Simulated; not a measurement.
For zinc-blende CdTe, PBEsol+SOC (plane waves, PAW) gives:

| Item | Value |
|---|---|
| equilibrium lattice constant a | 6.490 Å |
| bulk modulus B0 | 41.0 GPa |
| band gap at the measured cell | 0.39 eV |

Task: What does r²SCAN+SOC (PAW) give for the same quantities?

Result: 
- lattice constant a: 6.558 Å (grows by 1.0 %)
- bulk modulus: 40.1 GPa (falls by 2.2 %)
- band gap at the measured cell: 1.02 eV (rises by 0.63 eV)

For comparison: lattice constant a 6.48 Å (measured, room temperature, no zero-point or thermal correction; as tabulated in Lucero et al. (2012), arXiv:1111.4515); bulk modulus 43.7 GPa (measured, room temperature, no zero-point or thermal correction, our sources range from 42.0 to 43.7; as tabulated in Elmahjoubi et al. (2023), arXiv:2303.01780); band gap 1.63 eV (measured, zero-point renormalisation of 16 meV (experimental, the table's column) added back here, direct; inputs from Miglio et al. (2020), arXiv:2011.12765).

Changes are worked out from the printed values.

Unless a cell is named, each level is at its own relaxed cell (PBEsol+SOC 34.17, r²SCAN+SOC 35.25 Å³/atom).

Density-functional gaps are differences of (generalised) Kohn–Sham levels.

The program's density-functional and Hartree–Fock values are scalar-relativistic unless marked +SOC, with PAW data made under PBE.

The program is a code for electronic structure.
